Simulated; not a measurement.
Zinc-blende HgS (metastable phase), treated with r²SCAN (plane waves, PAW).

Numerical settings: plane-wave cutoff 560 eV, 10×10×10 k mesh, Fermi–Dirac smearing 0.01 eV, scalar-relativistic PAW data made under PBE.

Energies at three volumes about the minimum:

```csv
V (Å³/atom),E − E_lowest (meV/atom)
25.523,1.98
26.044,0.00
26.565,1.83
```

Q: Fit a parabola by hand: where is the minimum, what lattice constant follows, and what is the bulk modulus?

A: Slopes: (0.00 − 1.98)/(26.044 − 25.523) = -3.800 and (1.83 − 0.00)/(26.565 − 26.044) = 3.512 meV/Å³. Curvature E″ = 2 × (3.512 − (-3.800))/(26.565 − 25.523) = 14.035 meV/Å⁶. From the middle of the first interval, the slope vanishes at V0 = 25.7835 − (-3.800)/14.035 = 26.054 Å³/atom. B = V0 E″ = 26.054 × 14.035 meV/Å³ × 0.1602 GPa per meV/Å³ = 58.6 GPa. With 8 atoms in the cube, a = (8 × 26.054)^(1/3) = 5.929 Å. The full Birch–Murnaghan fit to all volumes gives V0 = 26.044 Å³/atom and B0 = 58.5 GPa.

Measured, for comparison: lattice constant a 5.841 Å (295 K, no zero-point or thermal correction; as tabulated in Cardona et al. (2009), arXiv:0908.2634).

The program is a quantum-chemistry and plane-wave code.
